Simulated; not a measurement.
**PH2+ (triplet): correlated methods under varied settings at angle H2–P1–H3 = 180.0°**

What do other methods and options give for PH2+ (triplet) at this geometry, and how long do they take?

Program: an electronic-structure code, Gaussian basis. Level of theory: the settings change from run to run. These are calculated values, not measurements.

19 further runs of the same task are left out: 10 that didn't finish, 9 set aside as unsound or not needed.

## Step 1: The system

The geometry derives from a PBE0/def2-TZVP stationary point (not a proven minimum). One angle is set to the value named; bond lengths are kept.

3 atoms, charge 1, spin multiplicity 3.

Atoms are counted from 1 here; the program's logs count them from 0.

Bond lengths: P1–H2 1.416 Å, P1–H3 1.416 Å. Angles: H2–P1–H3 180.0°.

## Step 2: NEVPT4(SD)(2,5)/cc-pVDZ

File in.yaml:

```yaml
crystal:
  periodic: [false, false, false]
  atoms:
    - {symbol: P, position_ang: [0.000000, 0.000000, 0.000000]}
    - {symbol: H, position_ang: [0.000000, 0.000000, -1.416022]}
    - {symbol: H, position_ang: [0.000000, 0.000000, 1.416022]}
basis:
  gaussian: {orbitals: cc-pVDZ}
total_charge: 1
magnetization: {spin_polarized: false, initial_magnetization: 2}
correlation: {method: fic_nevpt4_sd, electrons: valence, active_space: {window: {electrons: 2, orbitals: 5}}}
accuracy: high
```

Run with:

```bash
$ dft run in.yaml --threads 1 --pin off --events-out ev --progress --plain --max-ram 2393MiB
```

Output:

```text
Functional definition: HF
  name "HF"
  cite "Fock, Z. Phys. 61, 126 (1930) doi:10.1007/BF01340294"
  parent pbe
  exchange = exact_x
  correlation = 0
526 factors; integrals over basis functions are off by at most 3.6e-9 eV
mean field evaluation 1: about -9291.9370 eV, gradient 7.1e0 eV
mean field evaluation 2: about -9291.9487 eV, gradient 7.1e0 eV
mean field evaluation 4: about -9292.1810 eV, gradient 1.7e-1 eV
mean field evaluation 8: about -9292.1814 eV, gradient 2.0e-8 eV
mean field evaluation 16: about -9290.5105 eV, gradient 7.7e0 eV
mean field -9292.18137721 eV, -341.4813671456 hartree, gradient 5.3e-8 eV, S^2 2.000000; 2 other end points of the search recorded, 0 dependent functions left out
reference -9292.18137721 eV, -341.4813671456 hartree; 9, 7 occupied and 19, 21 virtual orbitals, 526 factors
state -9292.31942708 eV, -341.4864403848 hartree
state -9292.31942708 eV, -341.4864403848 hartree; corrected -9295.49333725 eV, -341.6030794321 hartree
WARN: 1 active orbitals are nearly empty or full. The corrections depend on them more than the energy does, and are more stable in an active space without them
Total energy: -9295.49333725 eV, -341.6030794321 hartree
```

Wall time 0.87 s (1 thread of Arm Neoverse V1, shared host).

From the report: 6 determinants; active occupations 1.00, 1.00, 0.00, 0.00, 0.00. The report marks this result as in doubt.

## Step 3: CASSCF(4,3)/cc-pVDZ

in.yaml, as its differences from that of step 2:

```diff
@@ -10,3 +10,4 @@
 magnetization: {spin_polarized: false, initial_magnetization: 2}
-correlation: {method: fic_nevpt4_sd, electrons: valence, active_space: {window: {electrons: 2, orbitals: 5}}}
+correlation: {active_space: {window: {electrons: 4, orbitals: 3}, states: [{multiplicity: 3, weights: [1, 1]}], root: 0}}
 accuracy: high
+output: {forces: true}
```

Launched as before.

Output, cut to the lines that bear on the results:

```text
Functional definition: HF
  name "HF"
  cite "Fock, Z. Phys. 61, 126 (1930) doi:10.1007/BF01340294"
  parent pbe
[...]
526 factors; integrals over basis functions are off by at most 3.6e-9 eV
[...]
mean field -9292.18137721 eV, -341.4813671456 hartree, gradient 5.3e-8 eV, S^2 2.000000; 2 other end points of the search recorded, 0 dependent functions left out
reference -9292.18137721 eV, -341.4813671456 hartree; 9, 7 occupied and 19, 21 virtual orbitals, 526 factors
state -9292.13544630 eV, -341.4796792161 hartree
state -9283.87048809 eV, -341.1759476037 hartree
[...]
Total energy: -9292.13544630 eV, -341.4796792161 hartree
Atom 0 at     0.000000     0.000000     0.000000 Å, force    -0.000000    -0.000000    -0.000000 eV/Å
Atom 1 at     0.000000     0.000000    -1.416022 Å, force    -0.000000     0.000000     0.305109 eV/Å
Atom 2 at     0.000000     0.000000     1.416022 Å, force     0.000000     0.000000    -0.305109 eV/Å
Dipole moment:     0.000000    -0.000000     0.000000 e Å
```

Wall time 0.51 s (1 thread of Arm Neoverse V1, shared host).

From the report: 9 determinants; active occupations (of the averaged states) 1.50, 1.50, 1.00.

## Step 4: CASCI(2,6)/6-31++G**

File in.yaml:

```yaml
crystal:
  periodic: [false, false, false]
  atoms:
    - {symbol: P, position_ang: [0.000000, 0.000000, 0.000000]}
    - {symbol: H, position_ang: [0.000000, 0.000000, -1.416022]}
    - {symbol: H, position_ang: [0.000000, 0.000000, 1.416022]}
basis:
  gaussian: {orbitals: "6-31++G**", point_charges: [{charge: 0.50, position_ang: [4.695, -0.195, -0.044]}]}
total_charge: 1
magnetization: {spin_polarized: false, initial_magnetization: 2}
correlation: {active_space: {window: {electrons: 2, orbitals: 6}, fixed_orbitals: true, states: [{multiplicity: 3, weights: [0.5, 0.5, 0.5, 0.5]}]}}
```

The command is unchanged.

Output:

```text
Functional definition: HF
  name "HF"
  cite "Fock, Z. Phys. 61, 126 (1930) doi:10.1007/BF01340294"
  parent pbe
  exchange = exact_x
  correlation = 0
530 factors; integrals over basis functions are off by at most 2.1e-7 eV
mean field evaluation 1: about -9289.9058 eV, gradient 7.7e0 eV
mean field evaluation 2: about -9289.9077 eV, gradient 7.7e0 eV
mean field evaluation 4: about -9290.1800 eV, gradient 2.5e-1 eV
mean field evaluation 8: about -9290.1807 eV, gradient 1.5e-6 eV
mean field evaluation 16: about -9290.1387 eV, gradient 7.0e-1 eV
mean field -9290.18068870 eV, -341.4078431992 hartree, gradient 3.5e-6 eV, S^2 2.000000; 4 other end points of the search recorded, 0 dependent functions left out
reference -9290.18068870 eV, -341.4078431992 hartree; 9, 7 occupied and 26, 28 virtual orbitals, 530 factors
state -9290.18068870 eV, -341.4078431992 hartree
state -9286.82122860 eV, -341.2843853176 hartree
state -9286.74616778 eV, -341.2816268831 hartree
state -9280.10203367 eV, -341.0374594582 hartree
Total energy: -9285.96252969 eV, -341.2528287145 hartree
```

Wall time 0.24 s (1 thread of Arm Neoverse V1, shared host).

From the report: 36 determinants; active occupations (of the averaged states) 0.75, 0.50, 0.50, 0.25, 0.00, 0.00.

## Step 5: CISDT/cc-pVDZ

File in.yaml:

```yaml
crystal:
  periodic: [false, false, false]
  atoms:
    - {symbol: P, position_ang: [0.000000, 0.000000, 0.000000]}
    - {symbol: H, position_ang: [0.000000, 0.000000, -1.416022]}
    - {symbol: H, position_ang: [0.000000, 0.000000, 1.416022]}
basis:
  gaussian: {orbitals: cc-pVDZ}
total_charge: 1
magnetization: {spin_polarized: false, initial_magnetization: 2}
correlation: {active_space: {ras: {orbitals: [2, 2, 19], electrons: 6, max_holes: 3, max_particles: 3}, fixed_orbitals: true}}
```

The command is unchanged.

Output:

```text
Functional definition: HF
  name "HF"
  cite "Fock, Z. Phys. 61, 126 (1930) doi:10.1007/BF01340294"
  parent pbe
  exchange = exact_x
  correlation = 0
284 factors; integrals over basis functions are off by at most 5.3e-4 eV
mean field evaluation 1: about -9291.9492 eV, gradient 7.1e0 eV
mean field evaluation 2: about -9291.9497 eV, gradient 7.1e0 eV
mean field evaluation 4: about -9292.1812 eV, gradient 1.7e-1 eV
mean field evaluation 8: about -9292.1814 eV, gradient 1.5e-6 eV
mean field evaluation 16: about -9292.1401 eV, gradient 7.0e-1 eV
mean field -9292.18136574 eV, -341.4813667242 hartree, gradient 1.5e-6 eV, S^2 2.000000; 2 other end points of the search recorded, 0 dependent functions left out
reference -9292.18136574 eV, -341.4813667242 hartree; 9, 7 occupied and 19, 21 virtual orbitals, 284 factors
state -9295.50111636 eV, -341.6033653091 hartree
Total energy: -9295.50111636 eV, -341.6033653091 hartree
```

Run time: 1.3 s. Hardware: 1 thread of Arm Neoverse V1, shared host.

From the report: 21,342 determinants.

## Step 6: CCSD(T) on UHF/cc-pVDZ

File in.yaml:

```yaml
crystal:
  periodic: [false, false, false]
  atoms:
    - {symbol: P, position_ang: [0.000000, 0.000000, 0.000000]}
    - {symbol: H, position_ang: [0.000000, 0.000000, -1.416022]}
    - {symbol: H, position_ang: [0.000000, 0.000000, 1.416022]}
basis:
  gaussian: {orbitals: cc-pVDZ}
total_charge: 1
magnetization: {spin_polarized: true, initial_magnetization: 2}
correlation: {method: ccsd_t, electrons: outside_noble_gas, diis_vectors: 4}
output: {forces: true}
```

Same command.

Output, cut to the lines that bear on the results:

```text
Functional definition: HF
  name "HF"
  cite "Fock, Z. Phys. 61, 126 (1930) doi:10.1007/BF01340294"
  parent pbe
[...]
284 factors; integrals over basis functions are off by at most 5.3e-4 eV
[...]
mean field -9292.55367228 eV, -341.4950487371 hartree, gradient 2.9e-6 eV, S^2 2.064155; 1 other end points of the search recorded, 0 dependent functions left out
determinant -9292.55367228 eV, -341.4950487371 hartree, with singles and doubles -9295.47422154 eV, -341.6023769430 hartree
determinant -9289.47934560 eV, -341.3820693157 hartree, with singles and doubles -9292.33984524 eV, -341.4871907385 hartree
5 core orbitals not correlated: weight in the atoms' cores, before any rotation towards them, 1.000 or more for the frozen orbitals, at most 0.000 for the correlated occupied ones
reference -9292.55367228 eV, -341.4950487371 hartree; 4, 2 occupied and 19, 21 virtual orbitals, 284 factors
second order -2.23933335 eV of doubles, -0.00000000 eV of singles
cycle   1  -2.92060998 eV  change   -6.1e-5 eV  update   3.2e-4
[...]
cycle   7  -2.92073866 eV  change   -6.3e-7 eV  update   2.9e-7
perturbative correction -0.06389009 eV, -0.0023479174 hartree
[...]
Total energy: -9295.53830103 eV, -341.6047318205 hartree
Atom 0 at     0.000000     0.000000     0.000000 Å, force    -0.000000    -0.000000    -0.000000 eV/Å
Atom 1 at     0.000000     0.000000    -1.416022 Å, force     0.000000     0.000000    -0.161246 eV/Å
Atom 2 at     0.000000     0.000000     1.416022 Å, force     0.000000    -0.000000     0.161246 eV/Å
Dipole moment:     0.000000     0.000000     0.000000 e Å
```

It took 0.81 s on 1 thread of Arm Neoverse V1, shared host.

From the report: ⟨S²⟩ of the determinant 2.064 (pure triplet: 2.00); correlation -2.9846 eV; T1 0.020; largest double amplitude 0.10.

## Step 7: CASCI(4,3)/6-31G*

File in.yaml:

```yaml
crystal:
  periodic: [false, false, false]
  atoms:
    - {symbol: P, position_ang: [0.000000, 0.000000, 0.000000]}
    - {symbol: H, position_ang: [0.000000, 0.000000, -1.416022]}
    - {symbol: H, position_ang: [0.000000, 0.000000, 1.416022]}
basis:
  gaussian: {orbitals: "6-31G*", fitting: {mean_field: def2-universal-jkfit}}
total_charge: 1
magnetization: {spin_polarized: false, initial_magnetization: 2}
correlation: {active_space: {window: {electrons: 4, orbitals: 3}, fixed_orbitals: true}}
scf: {lower_state_search: light}
output: {forces: true}
```

The command is unchanged.

Output, cut to the lines that bear on the results:

```text
Functional definition: HF
  name "HF"
  cite "Fock, Z. Phys. 61, 126 (1930) doi:10.1007/BF01340294"
  parent pbe
[...]
164 factors; integrals over basis functions are off by at most 8.8e-2 eV
[...]
mean field -9291.46453810 eV, -341.4550237942 hartree, gradient 2.0e-6 eV, S^2 2.000000; 2 other end points of the search recorded, 0 dependent functions left out
reference -9291.46453810 eV, -341.4550237942 hartree; 9, 7 occupied and 14, 16 virtual orbitals, 164 factors
state -9291.46453810 eV, -341.4550237942 hartree
[...]
Total energy: -9291.46453810 eV, -341.4550237942 hartree
Atom 0 at     0.000000     0.000000     0.000000 Å, force     0.000000    -0.000000     0.000000 eV/Å
Atom 1 at     0.000000     0.000000    -1.416022 Å, force    -0.000000     0.000000     0.616821 eV/Å
Atom 2 at     0.000000     0.000000     1.416022 Å, force     0.000000     0.000000    -0.616821 eV/Å
Dipole moment:    -0.000000    -0.000000    -0.000000 e Å
```

Wall time 0.12 s (1 thread of Arm Neoverse V1, shared host).

From the report: 2 determinants; active occupations 2.00, 1.00, 1.00. With so small a space the active step adds no correlation: the energy is the mean field's.

## Step 8: CCSD/def2-TZVP

File in.yaml:

```yaml
crystal:
  periodic: [false, false, false]
  atoms:
    - {symbol: P, position_ang: [0.000000, 0.000000, 0.000000]}
    - {symbol: H, position_ang: [0.000000, 0.000000, -1.416022]}
    - {symbol: H, position_ang: [0.000000, 0.000000, 1.416022]}
basis:
  gaussian: {orbitals: def2-TZVP}
total_charge: 1
magnetization: {spin_polarized: true, initial_magnetization: 2}
hamiltonian: {xc: {name: PBE0}}
correlation: {method: ccsd, electrons: outside_noble_gas}
```

Launched as before.

Output, cut to the lines that bear on the results:

```text
Functional definition: PBE0
  name "PBE0"
  cite "Adamo & Barone, J. Chem. Phys. 110, 6158 (1999) doi:10.1063/1.478522"
  cite "Perdew, Burke & Ernzerhof, Phys. Rev. Lett. 77, 3865 (1996) doi:10.1103/PhysRevLett.77.3865"
  parent pbe
[...]
312 factors; integrals over basis functions are off by at most 1.1e-3 eV
[...]
mean field -9305.36440198 eV, -341.9658343704 hartree, gradient 2.5e-6 eV, S^2 2.022106; 0 other end points of the search recorded, 0 dependent functions left out
5 core orbitals not correlated: weight in the atoms' cores, before any rotation towards them, 1.000 or more for the frozen orbitals, at most 0.000 for the correlated occupied ones
reference -9292.48014433 eV, -341.4923466347 hartree; 4, 2 occupied and 40, 42 virtual orbitals, 312 factors
second order -2.84139962 eV of doubles, -0.08947871 eV of singles
cycle   1  -3.36049050 eV  change   -4.3e-1 eV  update   4.9e-2
[...]
cycle   9  -3.53781535 eV  change    3.1e-6 eV  update   5.0e-6
Total energy: -9296.01795968 eV, -341.6223589508 hartree
```

Wall time 1.1 s (1 thread of Arm Neoverse V1, shared host).

From the report: ⟨S²⟩ of the determinant 2.022 (pure triplet: 2.00); correlation -3.5378 eV; T1 0.006; largest double amplitude 0.09. The orbitals are Kohn-Sham ones, so correlation energy and T1 don't compare with those on Hartree-Fock orbitals.

## Step 9: CCSD on UHF/def2-SVPD

in.yaml, as its differences from that of step 8:

```diff
@@ -7,6 +7,8 @@
 basis:
-  gaussian: {orbitals: def2-TZVP}
+  gaussian: {orbitals: def2-SVPD}
 total_charge: 1
 magnetization: {spin_polarized: true, initial_magnetization: 2}
-hamiltonian: {xc: {name: PBE0}}
 correlation: {method: ccsd, electrons: outside_noble_gas}
+accuracy: high
+scf: {lower_state_search: off}
+output: {forces: true}
```

Launched as before.

Output, cut to the lines that bear on the results:

```text
Functional definition: HF
  name "HF"
  cite "Fock, Z. Phys. 61, 126 (1930) doi:10.1007/BF01340294"
  parent pbe
[...]
643 factors; integrals over basis functions are off by at most 3.6e-9 eV
[...]
mean field -9289.65337958 eV, -341.3884649463 hartree, gradient 1.4e-8 eV, S^2 2.065490; 0 other end points of the search recorded, 0 dependent functions left out
5 core orbitals not correlated: weight in the atoms' cores, before any rotation towards them, 1.000 or more for the frozen orbitals, at most 0.000 for the correlated occupied ones
reference -9289.65337958 eV, -341.3884649463 hartree; 4, 2 occupied and 31, 33 virtual orbitals, 643 factors
second order -2.33327182 eV of doubles, -0.00000000 eV of singles
cycle   1  -2.78712777 eV  change   -4.5e-1 eV  update   5.5e-2
[...]
cycle  19  -3.02274951 eV  change  -3.7e-10 eV  update  3.7e-10
[...]
Total energy: -9292.67612909 eV, -341.4995489421 hartree
Atom 0 at     0.000000     0.000000     0.000000 Å, force     0.000000     0.000000    -0.000000 eV/Å
Atom 1 at     0.000000     0.000000    -1.416022 Å, force    -0.000000    -0.000000    -0.035090 eV/Å
Atom 2 at     0.000000     0.000000     1.416022 Å, force    -0.000000    -0.000000     0.035090 eV/Å
Dipole moment:    -0.000000    -0.000000     0.000000 e Å
Checks for a lower state left out: starts, cluster_reference, orbital_swaps, neighbouring_geometries, increment
```

Run time: 2 s. Hardware: 1 thread of Arm Neoverse V1, shared host.

From the report: ⟨S²⟩ of the determinant 2.065 (pure triplet: 2.00); correlation -3.0227 eV; T1 0.021; largest double amplitude 0.09.

## Step 10: BCCD/cc-pVDZ

File in.yaml:

```yaml
crystal:
  periodic: [false, false, false]
  atoms:
    - {symbol: P, position_ang: [0.000000, 0.000000, 0.000000]}
    - {symbol: H, position_ang: [0.000000, 0.000000, -1.416022]}
    - {symbol: H, position_ang: [0.000000, 0.000000, 1.416022]}
basis:
  gaussian: {orbitals: cc-pVDZ}
total_charge: 1
magnetization: {spin_polarized: true, initial_magnetization: 2}
hamiltonian: {xc: {name: PBE0}}
correlation: {method: bccd, electrons: valence}
accuracy: high
scf: {omitted_lower_state_checks: [cluster_reference]}
```

Launched as before.

Output, cut to the lines that bear on the results:

```text
Functional definition: PBE0
  name "PBE0"
  cite "Adamo & Barone, J. Chem. Phys. 110, 6158 (1999) doi:10.1063/1.478522"
  cite "Perdew, Burke & Ernzerhof, Phys. Rev. Lett. 77, 3865 (1996) doi:10.1103/PhysRevLett.77.3865"
  parent pbe
[...]
526 factors; integrals over basis functions are off by at most 3.6e-9 eV
[...]
mean field -9305.19679139 eV, -341.9596747946 hartree, gradient 1.5e-8 eV, S^2 2.020351; 0 other end points of the search recorded, 0 dependent functions left out
5 core orbitals not correlated: weight in the atoms' cores, before any rotation towards them, 1.000 or more for the frozen orbitals, at most 0.000 for the correlated occupied ones
reference -9292.39383940 eV, -341.4891749872 hartree; 4, 2 occupied and 19, 21 virtual orbitals, 526 factors
second order -2.38366023 eV of doubles, -0.07125567 eV of singles
cycle   1  -2.86603977 eV  change   -4.1e-1 eV  update   4.7e-2
[...]
cycle  20  -3.03947224 eV  change  -9.6e-12 eV  update  1.7e-10
Total energy: -9295.43331164 eV, -341.6008735319 hartree
Checks for a lower state left out: cluster_reference
```

It took 1.8 s on 1 thread of Arm Neoverse V1, shared host.

From the report: ⟨S²⟩ of the determinant 2.020 (pure triplet: 2.00); correlation -3.0395 eV; largest double amplitude 0.10.

## Step 11: All runs side by side

Where basis and cores are those of an earlier FCI/cc-pVDZ run (-9295.5584 eV), and the state is the same kind, the miss against it is given. † marks a result that the program doubts.

```tsv
level	correlated	functions	energy (eV)	from FCI (meV)	time
NEVPT4(SD)(2,5)/cc-pVDZ †	valence	28	-9295.4933		0.87 s
CASSCF(4,3)/cc-pVDZ (lowest root of an average)		28	-9292.1354		0.51 s
CASCI(2,6)/6-31++G** (mean of several states, beside a point charge)		35	-9285.9625		0.24 s
CISDT/cc-pVDZ	valence	28	-9295.5011		1.3 s
CCSD(T) on UHF/cc-pVDZ	outside noble gas	28	-9295.5383	20.1	0.81 s
CASCI(4,3)/6-31G*		23	-9291.4645		0.12 s
CCSD/def2-TZVP (on PBE0 orbitals)	outside noble gas	49	-9296.0180		1.1 s
CCSD on UHF/def2-SVPD	outside noble gas	40	-9292.6761		2 s
BCCD/cc-pVDZ (on PBE0 orbitals)	valence	28	-9295.4333	125.1	1.8 s
```

## Step 12: Results

```
quantity                       value
    runs                           9
quickest   CASCI(4,3)/6-31G*, 0.12 s
 slowest  CCSD on UHF/def2-SVPD, 2 s
```

Total energies in different bases, with other cores or another treatment of relativity can't be set against each other. CCSD on UHF/def2-SVPD took 17 times as long as CASCI(4,3)/6-31G*; the jobs differ in more than the method. Among the correlated runs with a miss given, it spans +20 to +125 meV. Cores frozen from Kohn-Sham orbitals shift the total energy.
